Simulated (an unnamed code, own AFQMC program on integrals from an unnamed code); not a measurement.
# NH (singlet): quantum Monte Carlo beside coupled cluster, cc-pVDZ, part 2 of 3

unnamed code, Gaussian basis, and an in-house AFQMC program on its integrals; all values are calculated; cc-pVDZ, frozen cores. Earlier steps stand in the parts before.

## Step 12: CCSDTQ on RHF

in.yaml

```yaml
crystal:
  periodic: [false, false, false]
  atoms:
    - {symbol: N, position_ang: [0.000000, 0.000000, 0.000000]}
    - {symbol: H, position_ang: [0.000000, 0.000000, 1.038535]}
basis:
  gaussian: {orbitals: cc-pVDZ}
magnetization: {spin_polarized: false}
correlation: {method: ccsdtq, electrons: outside_noble_gas}
```

Run with:

```
$ dft run in.yaml --threads 1 --pin off --events-out ev --progress --plain --max-ram 1843MiB
```

Output (excerpt; [...] marks lines left out):

```text
Functional definition: HF
  name "HF"
  cite "Fock, Z. Phys. 61, 126 (1930) doi:10.1007/BF01340294"
  parent pbe
[...]
308 factors; integrals over basis functions are off by at most 2.4e-7 eV
[...]
mean field -1492.75290299 eV, -54.8576573605 hartree, gradient 1.4e-6 eV, S^2 0.000000; 2 other end points of the search recorded, 0 dependent functions left out; unrestricted orbitals would lower it
unrestricted determinant -1494.81357799 eV, -54.9333857700 hartree, S^2 1.0071
[...]
reference -1492.75290299 eV, -54.8576573605 hartree; 3, 3 occupied and 15, 15 virtual orbitals, 308 factors
second order -3.26317120 eV of doubles, -0.00000000 eV of singles
cycle   1  -3.74941633 eV  change   -4.9e-1 eV  update   5.1e-2
[...]
cycle   6  -4.54107429 eV  change    1.6e-7 eV  update   1.3e-7
WARN: these amplitudes may be one of several solutions (largest doubles amplitude 0.98, level shift 0.00 eV)
Total energy: -1497.29397727 eV, -55.0245387625 hartree
```

It took 2.6 s on 1 thread of Intel Xeon 6975P-C (Granite Rapids), shared host.

From the report: correlation -4.5411 eV; T1 0.006; largest double amplitude 0.98. The report flags that the cluster equations may have other roots.

## Step 13: Phaseless AFQMC, CISD trial on RHF

It reads the integrals that the CCSD(T) run on this determinant wrote.

Run with:

```
$ afqmc ham --method phaseless --trial cisd --walkers 200 --populations 1 --least-time 40 --time-step 0.005 --steps-per-block 50 --equilibration-blocks 28 --max-blocks 300 --target-error 0.00029 --factor-cut 1e-05 --seed 7931 --release-times 0.24,0.5,1,1.5 --release-step 0.02 --release-every 4 --taylor-order 6
```

Output:

```text
orbitals 18  electrons 3 3  factors 117 of 182
reference energy -54.85765724 Eh
CCSD correlation -0.15176777 Eh in 12 cycles, weight of the determinant in the CISD state 0.8399
energy of the start -55.009425 Eh
 block  time / (1/Eh)  mean weight  energy / Eh
     1     0.250  0.9987  -55.008682
     2     0.500  1.0003  -55.009511
     3     0.750  1.0005  -55.009868
     4     1.000  1.0003  -55.010522
     5     1.250  1.0004  -55.010617
     6     1.500  1.0000  -55.010887
     7     1.750  0.9998  -55.010984
     8     2.000  0.9998  -55.011890
     9     2.250  0.9998  -55.011949
    10     2.500  1.0000  -55.013268
    17     4.250  1.0011  -55.012088
    25     6.250  1.0005  -55.011594
    33     8.250  0.9999  -55.015989
    41    10.250  1.0001  -55.015556
    49    12.250  1.0004  -55.016503
    57    14.250  1.0000  -55.013891
    65    16.250  0.9995  -55.019924
    73    18.250  0.9996  -55.018034
    81    20.250  0.9999  -55.016886
    89    22.250  1.0010  -55.017209
    97    24.250  0.9998  -55.023180
   105    26.250  1.0005  -55.023606
   113    28.250  0.9986  -55.016770
   121    30.250  1.0002  -55.022549
   129    32.250  0.9999  -55.024648
   137    34.250  1.0005  -55.022862
   145    36.250  1.0004  -55.020699
   153    38.250  0.9997  -55.021720
   161    40.250  1.0000  -55.021905
   169    42.250  1.0014  -55.016336
   177    44.250  0.9996  -55.017327
   185    46.250  0.9995  -55.019326
   193    48.250  1.0003  -55.017170
   201    50.250  0.9993  -55.018919
   209    52.250  1.0002  -55.019361
   217    54.250  1.0014  -55.024958
   225    56.250  1.0001  -55.018895
   233    58.250  0.9994  -55.020189
   241    60.250  1.0000  -55.011968
   249    62.250  0.9996  -55.018237
   257    64.250  0.9997  -55.023366
   265    66.250  1.0001  -55.023961
   273    68.250  1.0003  -55.015852
   281    70.250  0.9998  -55.023996
   289    72.250  0.9991  -55.013038
   297    74.250  0.9998  -55.021578
   305    76.250  1.0001  -55.018831
   313    78.250  1.0006  -55.020361
   321    80.250  0.9996  -55.017550
blocks merged  error / Eh  count
     1  0.000195  300
     2  0.000238  150
     4  0.000279  75
     8  0.000334  37
    16  0.000320  18
    32  0.000314  9
released: time / (1/Eh)  energy / Eh  error  mean overlap
  0.24  -55.020241  0.000522  1.0039
  0.50  -55.020581  0.000462  1.0062
  1.00  -55.020188  0.000644  1.0097
  1.50  -55.020463  0.000580  1.0140
energy -55.019471 +/- 0.000334 Eh
```

Energy -1497.1561 ± 0.0091 eV. Caveats: constraint bias not in the error.

## Step 14: Phaseless AFQMC, single-determinant trial on RHF

It reads the integrals that the CCSD(T) run on this determinant wrote.

Run with:

```
$ afqmc ham --method phaseless --trial hf --walkers 400 --populations 1 --least-time 40 --time-step 0.005 --steps-per-block 20 --equilibration-blocks 112 --max-blocks 600 --target-error 0.00087 --factor-cut 1e-05 --seed 2511 --taylor-order 6
```

Output:

```text
orbitals 18  electrons 3 3  factors 117 of 182
reference energy -54.85765724 Eh
CCSD correlation -0.15176777 Eh in 12 cycles, weight of the determinant in the CISD state 0.8399
energy of the start -54.857657 Eh
 block  time / (1/Eh)  mean weight  energy / Eh
     1     0.100  1.0017  -54.894832
     2     0.200  1.0014  -54.919439
     3     0.300  1.0013  -54.937826
     4     0.400  1.0011  -54.951667
     5     0.500  1.0004  -54.963047
     6     0.600  1.0013  -54.966784
     7     0.700  1.0009  -54.976349
     8     0.800  1.0004  -54.983582
     9     0.900  1.0002  -54.992033
    10     1.000  0.9998  -54.988620
    18     1.800  0.9994  -54.996098
    35     3.500  0.9999  -54.999114
    52     5.200  0.9993  -55.013768
    69     6.900  0.9993  -55.008740
    86     8.600  1.0000  -55.006905
   103    10.300  1.0007  -55.001516
   120    12.000  0.9999  -55.004630
   137    13.700  0.9996  -55.013103
   154    15.400  1.0002  -55.002286
   171    17.100  0.9991  -55.036236
   188    18.800  0.9979  -55.022844
   205    20.500  0.9996  -55.014049
   222    22.200  0.9990  -55.023886
   239    23.900  1.0005  -55.021512
   256    25.600  0.9991  -55.019908
   273    27.300  1.0000  -55.029220
   290    29.000  1.0001  -55.026300
   307    30.700  1.0008  -55.019018
   324    32.400  0.9997  -55.021624
   341    34.100  0.9998  -55.051877
   358    35.800  1.0010  -55.040572
   375    37.500  0.9988  -54.999581
   392    39.200  1.0001  -55.019653
   409    40.900  1.0009  -55.051960
   426    42.600  1.0011  -55.007760
   443    44.300  0.9991  -55.005297
   460    46.000  0.9999  -55.019912
   477    47.700  1.0020  -55.044875
   494    49.400  1.0000  -55.029255
   511    51.100  1.0003  -55.036509
   528    52.800  0.9994  -55.019526
   545    54.500  0.9999  -55.014711
   562    56.200  1.0003  -55.028938
   579    57.900  1.0001  -55.046485
   596    59.600  0.9995  -55.018753
   613    61.300  0.9993  -55.044211
   630    63.000  0.9999  -55.026975
   647    64.700  0.9993  -55.005258
   664    66.400  1.0005  -55.034043
   681    68.100  0.9996  -55.017381
   698    69.800  1.0003  -55.031070
blocks merged  error / Eh  count
     1  0.000601  600
     2  0.000794  300
     4  0.001049  150
     8  0.001371  75
    16  0.001803  37
    32  0.002130  18
    64  0.002427  9
energy -55.026481 +/- 0.002130 Eh
```

Energy -1497.3468 ± 0.0580 eV. Caveats: constraint bias not in the error; error above the target.

## Step 15: Free-projection AFQMC, CISD trial on RHF

It reads the integrals that the CCSD(T) run on this determinant wrote.

Run with:

```
$ afqmc ham --method free --trial cisd --walkers 200 --time-step 0.03 --max-blocks 80 --target-error 0.00029 --factor-cut 1e-05 --seed 7046 --times 0,0.3,0.6,1.2,1.8,2.4,3.6,4.8,6 --taylor-order 8
```

Output:

```text
orbitals 18  electrons 3 3  factors 117 of 182
reference energy -54.85765724 Eh
CCSD correlation -0.15176777 Eh in 12 cycles, weight of the determinant in the CISD state 0.8399
repeat  energy at the last time / Eh  error
    10  -55.017450  0.004944
    20  -55.016602  0.002389
    30  -55.015785  0.002351
    40  -55.015930  0.001881
    50  -55.015853  0.001549
    60  -55.016181  0.001477
    70  -55.016666  0.001485
    80  -55.016195  0.001335
time / (1/Eh)  energy / Eh  error  mean overlap
  0.00  -55.009550  0.000122  1.1900
  0.30  -55.014673  0.000147  1.1876
  0.60  -55.016355  0.000163  1.1882
  1.20  -55.017228  0.000208  1.1895
  1.80  -55.017440  0.000197  1.1989
  2.40  -55.017744  0.000363  1.1941
  3.60  -55.018210  0.000582  1.1865
  4.80  -55.017932  0.000843  1.1800
  6.00  -55.016195  0.001335  1.2014
energy -55.016195 +/- 0.001335 Eh
```

Energy -1497.0669 ± 0.0363 eV. The run doesn't count as converged. Caveats: remainder of the start not in the error; error above the target.

## Step 16: Free-projection AFQMC, CISD trial on RHF (settings varied)

It reads the integrals that the CCSD(T) run on this determinant wrote.

Run with:

```
$ afqmc ham --method free --trial cisd --walkers 20 --time-step 0.05 --max-blocks 18 --target-error 0.00058 --factor-cut 1e-05 --seed 3363 --times 0.0,0.4,0.8,1.6,2.4 --taylor-order 4
```

Output:

```text
orbitals 18  electrons 3 3  factors 117 of 182
reference energy -54.85765724 Eh
CCSD correlation -0.15176777 Eh in 12 cycles, weight of the determinant in the CISD state 0.8399
repeat  energy at the last time / Eh  error
    10  -55.019222  0.002070
time / (1/Eh)  energy / Eh  error  mean overlap
  0.00  -55.009324  0.001095  1.1839
  0.40  -55.014355  0.000714  1.1614
  0.80  -55.014618  0.000782  1.1806
  1.60  -55.016391  0.002657  1.1498
  2.40  -55.017229  0.001204  1.1897
energy -55.017229 +/- 0.001204 Eh
```

Energy -1497.0951 ± 0.0328 eV. The run doesn't count as converged. Caveats: remainder of the start not in the error; phase noise grows fast; error above the target.

## Step 17: UHF

in.yaml

```yaml
crystal:
  periodic: [false, false, false]
  atoms:
    - {symbol: N, position_ang: [0.000000, 0.000000, 0.000000]}
    - {symbol: H, position_ang: [0.000000, 0.000000, 1.038535]}
basis:
  gaussian: {orbitals: cc-pVDZ}
magnetization: {spin_polarized: true, initial_magnetization: 0}
hamiltonian: {xc: hf}
output: {orbitals: {seedname: orbitals}}
```

Run with:

```
$ dft run in.yaml --threads 1 --pin off --events-out ev --progress --plain --max-ram 1843MiB
```

Output (excerpt; [...] marks lines left out):

```text
Functional definition: HF
  name "HF"
  cite "Fock, Z. Phys. 61, 126 (1930) doi:10.1007/BF01340294"
  parent pbe
[...]
182 factors; integrals over basis functions are off by at most 5.9e-4 eV
[...]
mean field -1494.81357434 eV, -54.9333856360 hartree, gradient 8.9e-6 eV, S^2 1.007109; 3 other end points of the search recorded, 0 dependent functions left out
reference -1494.81357434 eV, -54.9333856360 hartree; 4, 4 occupied and 15, 15 virtual orbitals, 182 factors
Total energy: -1494.81357434 eV, -54.9333856360 hartree
```

It took 0.09 s on 1 thread of Intel Xeon 6975P-C (Granite Rapids), shared host.

From the report: ⟨S²⟩ of the determinant 1.007 (pure singlet: 0.00). The determinant is far from a pure spin state, so its energy mixes those of several spin states (harmless only where they are near-degenerate, as at dissociation).

## Step 18: CCSD(T) on UHF

in.yaml: that of step 17 with these lines changed.

```diff
@@ -8,3 +8,2 @@
 magnetization: {spin_polarized: true, initial_magnetization: 0}
-hamiltonian: {xc: hf}
-output: {orbitals: {seedname: orbitals}}
+correlation: {method: ccsd_t, electrons: outside_noble_gas, hamiltonian_folder: ham}
```

Launched as before.

Output (excerpt; [...] marks lines left out):

```text
Functional definition: HF
  name "HF"
  cite "Fock, Z. Phys. 61, 126 (1930) doi:10.1007/BF01340294"
  parent pbe
[...]
182 factors; integrals over basis functions are off by at most 5.9e-4 eV
[...]
mean field -1494.81357434 eV, -54.9333856360 hartree, gradient 8.1e-7 eV, S^2 1.007109; 8 other end points of the search recorded, 0 dependent functions left out
determinant -1494.81357434 eV, -54.9333856360 hartree, with singles and doubles -1498.48198347 eV, -55.0681971850 hartree
[...]
second order -2.82141180 eV of doubles, -0.00000000 eV of singles
cycle   1  -3.66924230 eV  change   -8.3e-4 eV  update   3.4e-3
[...]
cycle   9  -3.68485728 eV  change   -3.7e-6 eV  update   3.1e-6
perturbative correction -0.25822590 eV, -0.0094896268 hartree
WARN: the results are in doubt because among natural orbitals full CI differs from the method by +2.003 eV
Total energy: -1498.75665753 eV, -55.0782912703 hartree
In doubt: among natural orbitals full CI differs from the method by +2.003 eV
```

Run time: 0.33 s. Hardware: 1 thread of Intel Xeon 6975P-C (Granite Rapids), shared host.

From the report: ⟨S²⟩ of the determinant 1.007 (pure singlet: 0.00); correlation -3.9431 eV; T1 0.005; largest double amplitude 0.37. The determinant is far from a pure spin state, so its energy mixes those of several spin states (harmless only where they are near-degenerate, as at dissociation). Mind the lines of doubt at the end of the log.

This run also writes the integrals to the folder ham.

## Step 19: CCSDT(Q) on UHF

in.yaml: that of step 18 with these lines changed.

```diff
@@ -8,2 +8,2 @@
 magnetization: {spin_polarized: true, initial_magnetization: 0}
-correlation: {method: ccsd_t, electrons: outside_noble_gas, hamiltonian_folder: ham}
+correlation: {method: ccsdt_q, electrons: outside_noble_gas}
```

The command is unchanged.

Output (excerpt; [...] marks lines left out):

```text
Functional definition: HF
  name "HF"
  cite "Fock, Z. Phys. 61, 126 (1930) doi:10.1007/BF01340294"
  parent pbe
[...]
308 factors; integrals over basis functions are off by at most 2.4e-7 eV
[...]
mean field -1494.81357799 eV, -54.9333857701 hartree, gradient 1.1e-6 eV, S^2 1.007109; 8 other end points of the search recorded, 0 dependent functions left out
determinant -1494.81357799 eV, -54.9333857701 hartree, with singles and doubles -1498.48198295 eV, -55.0681971660 hartree
[...]
second order -2.82141467 eV of doubles, -0.00000000 eV of singles
cycle   1  -3.24973260 eV  change   -4.3e-1 eV  update   4.3e-2
[...]
cycle  23  -4.28628102 eV  change    6.4e-7 eV  update   7.7e-8
perturbative correction -0.03187093 eV, -0.0011712351 hartree
WARN: the results are in doubt because among natural orbitals full CI differs from the method by +2.054 eV
Total energy: -1499.13172995 eV, -55.0920749275 hartree
In doubt: among natural orbitals full CI differs from the method by +2.054 eV
```

Run time: 1.6 s. Hardware: 1 thread of Intel Xeon 6975P-C (Granite Rapids), shared host.

From the report: ⟨S²⟩ of the determinant 1.007 (pure singlet: 0.00); correlation -4.3182 eV; T1 0.006; largest double amplitude 0.93. The determinant is far from a pure spin state, so its energy mixes those of several spin states (harmless only where they are near-degenerate, as at dissociation). Mind the lines of doubt at the end of the log.

## Step 20: CCSDTQ on UHF

in.yaml: that of step 19 with these lines changed.

```diff
@@ -8,2 +8,2 @@
 magnetization: {spin_polarized: true, initial_magnetization: 0}
-correlation: {method: ccsdt_q, electrons: outside_noble_gas}
+correlation: {method: ccsdtq, electrons: outside_noble_gas}
```

Launched as before.

Output (excerpt; [...] marks lines left out):

```text
Functional definition: HF
  name "HF"
  cite "Fock, Z. Phys. 61, 126 (1930) doi:10.1007/BF01340294"
  parent pbe
[...]
308 factors; integrals over basis functions are off by at most 2.4e-7 eV
[...]
mean field -1494.81357799 eV, -54.9333857701 hartree, gradient 1.1e-6 eV, S^2 1.007109; 8 other end points of the search recorded, 0 dependent functions left out
determinant -1494.81357799 eV, -54.9333857701 hartree, with singles and doubles -1498.48198295 eV, -55.0681971660 hartree
[...]
reference -1494.81357799 eV, -54.9333857701 hartree; 3, 3 occupied and 15, 15 virtual orbitals, 308 factors
second order -2.82141467 eV of doubles, -0.00000000 eV of singles
cycle   1  -3.24973260 eV  change   -4.3e-1 eV  update   4.3e-2
[...]
cycle  24  -4.30698022 eV  change   -2.1e-7 eV  update   9.0e-8
WARN: the results are in doubt because among natural orbitals full CI differs from the method by +2.055 eV
Total energy: -1499.12055821 eV, -55.0916643738 hartree
In doubt: among natural orbitals full CI differs from the method by +2.055 eV
```

It took 9 s on 1 thread of Intel Xeon 6975P-C (Granite Rapids), shared host.

From the report: ⟨S²⟩ of the determinant 1.007 (pure singlet: 0.00); correlation -4.3070 eV; T1 0.006; largest double amplitude 0.95. The determinant is far from a pure spin state, so its energy mixes those of several spin states (harmless only where they are near-degenerate, as at dissociation). The program marks this result as in doubt; its last lines say why.

(Continued in part 3 of 3.)
